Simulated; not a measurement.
# The cluster B₃+: reading failed and doubtful runs

Aim: try 2 inputs for the cluster B₃+ as typed, read how each ends, and find what has to change.

Method: the settings change from run to run; program: unnamed code, Gaussian basis.

**1. The geometry**

The structure was relaxed beforehand with PBE-D4 in a triple-zeta def2 set.

3 atoms, charge 1, spin multiplicity 1.

Atoms are counted from 1 here; the program's logs count them from 0.

Bond lengths: B1–B2 1.574 Å, B1–B3 1.574 Å, B2–B3 1.574 Å. Angles: B2–B1–B3 60.0°, B1–B2–B3 60.0°, B1–B3–B2 60.0°.

**2. Input 1**

Input file in.yaml:

```yaml
crystal:
  periodic: [false, false, false]
  atoms:
    - {symbol: B, position_ang: [1.486754, 0.859707, -0.027403]}
    - {symbol: B, position_ang: [-1.486540, 0.850777, -0.129089]}
    - {symbol: B, position_ang: [-0.000214, -1.710503, 0.156492]}
basis:
  gaussian: {orbitals: x2c-TZVPPall}
total_charge: 1
hamiltonian: {xc: {name: B3LYP}, dispersion: d3bjatm}
```

Run with:

```sh
$ dft run in.yaml --threads 4 --pin off --events-out ev --progress --plain --max-ram 3916MiB
```

What it wrote:

```text
Functional definition: B3LYP
  name "B3LYP"
  cite "Stephens, Devlin, Chabalowski & Frisch, J. Phys. Chem. 98, 11623 (1994) doi:10.1021/j100096a001"
  cite "Becke, Phys. Rev. A 38, 3098 (1988) doi:10.1103/PhysRevA.38.3098"
  cite "Lee, Yang & Parr, Phys. Rev. B 37, 785 (1988) doi:10.1103/PhysRevB.37.785"
  cite "Vosko, Wilk & Nusair, Can. J. Phys. 58, 1200 (1980) doi:10.1139/p80-159"
  parameter a0 = 0.2
  parameter ax = 0.72
  parameter ac = 0.81
  exchange = (1 - a0 - ax)*slater_x + ax*b88_x + a0*exact_x
  correlation = (1 - ac)*vwn_rpa_c + ac*lyp_c
510 factors; their error is unknown
mean field evaluation 1: about -2007.5863 eV, gradient 7.7e0 eV
mean field evaluation 2: about -2007.8096 eV, gradient 3.9e0 eV
mean field evaluation 4: about -2007.8835 eV, gradient 8.2e-2 eV
mean field evaluation 8: about -2007.8815 eV, gradient 2.5e-4 eV
mean field evaluation 16: about -2007.2050 eV, gradient 2.8e0 eV
mean field -2007.88154627 eV, -73.7882858345 hartree, gradient 3.8e-5 eV, S^2 0.000000; 1 other end points of the search recorded, 0 dependent functions left out
reference -2007.88178865 eV, -73.7882947418 hartree; 7, 7 occupied and 86, 86 virtual orbitals, 510 factors
Total energy: -2008.05102015 eV, -73.7945138848 hartree
Relativity: scalar
```

It took 0.3 s on 4 threads of AMD EPYC 9B14, shared host.

What is wrong: It ended without an error, which proves nothing about the input. The coordinates are in bohr but typed as ångström. The shortest distance is 2.98 Å (B1–B3), against 1.57 Å in the relaxed molecule. Its energy is no property of the relaxed molecule. Fix: take the coordinates from the file in ångström.

**3. Input 2**

Input file in.yaml:

```yaml
crystal:
  periodic: [false, false, false]
  atoms:
    - {symbol: B, position_ang: [0.785362, 0.674341, 0.023817]}
    - {symbol: B, position_ang: [-0.974178, 0.602366, 0.000913]}
    - {symbol: B, position_ang: [0.076253, -1.028670, 0.122162]}
basis:
  gaussian: {orbitals: def2-mTZVP, final_grid: {core_spheres: 8, valence_spheres: 7, degree: 23}}
magnetization: {spin_polarized: true, initial_magnetization: 1}
hamiltonian: {xc: {name: B3LYP}}
relax: {f_tol: 0.0001, max_steps: 1}
output: {forces: true}
```

The command is unchanged.

What it wrote:

```text
Functional definition: B3LYP
  name "B3LYP"
  cite "Stephens, Devlin, Chabalowski & Frisch, J. Phys. Chem. 98, 11623 (1994) doi:10.1021/j100096a001"
  cite "Becke, Phys. Rev. A 38, 3098 (1988) doi:10.1103/PhysRevA.38.3098"
  cite "Lee, Yang & Parr, Phys. Rev. B 37, 785 (1988) doi:10.1103/PhysRevB.37.785"
  cite "Vosko, Wilk & Nusair, Can. J. Phys. 58, 1200 (1980) doi:10.1139/p80-159"
  parameter a0 = 0.2
  parameter ax = 0.72
  parameter ac = 0.81
  exchange = (1 - a0 - ax)*slater_x + ax*b88_x + a0*exact_x
  correlation = (1 - ac)*vwn_rpa_c + ac*lyp_c
572 factors; integrals over basis functions are off by at most 1.8e-4 eV
mean field evaluation 1: about -2018.4922 eV, gradient 1.4e1 eV
mean field evaluation 2: about -2017.0517 eV, gradient 1.9e1 eV
mean field evaluation 4: about -2020.0915 eV, gradient 7.4e-1 eV
mean field evaluation 8: about -2020.1146 eV, gradient 1.3e-1 eV
mean field evaluation 16: about -2020.1153 eV, gradient 6.4e-4 eV
mean field evaluation 32: about -2020.1005 eV, gradient 2.6e-1 eV
mean field -2020.11527014 eV, -74.2378668945 hartree, gradient 2.5e-6 eV, S^2 0.834880; 3 other end points of the search recorded, 0 dependent functions left out
the calculation of the forces begins
reference -2020.11547077 eV, -74.2378742674 hartree; 8, 7 occupied and 49, 50 virtual orbitals, 572 factors
relax step   1: F+E_penalty+E_count = -2020.11527014 eV  Δ(F+E_penalty+E_count) = +0.000e0 eV  max|allowed force component| = 5.027e0 eV/Å  Δτ_max = 0.0000 Å  (98 SCF iters, accepted)
Error: geometry relaxation did not converge after 1 steps: max|allowed force component| = 5.03e0 eV/Å (threshold 1.0e-4). Raise `relax.max_steps` over both its present limit and 1, loosen `relax.f_tol`, or start from a geometry closer to equilibrium. Where this run's directory can be resumed (`checkpoint.write`), a resume goes on for up to `relax.max_steps` more
```

Wall time 0.55 s (4 threads of AMD EPYC 9B14, shared host).

What is wrong: It stopped unconverged. The relaxation is allowed too few steps for its threshold. The start was also shaken off the relaxed geometry, so there is far to go. It also asks for charge 0 and multiplicity 2, another species or state than the molecule above. Its coordinates are also moved off the relaxed structure (shortest distance 1.76 Å, against 1.57 Å), and have to be restored too. To mend it, raise relax.max_steps, and set charge and spin to those of the species named.

**4. Summary**

```
input               level          ended                                                      cause    time
    1  B3LYP/x2c-TZVPPall      converged          the coordinates are in bohr but typed as ångström   0.3 s
    2    B3LYP/def2-mTZVP  not converged  the relaxation is allowed too few steps for its threshold  0.55 s
```

**Reading.** 1 converged, 1 not converged. The dangerous case is the input that converges on a wrong geometry, charge, spin, basis or grid: often only a look at the input shows it.
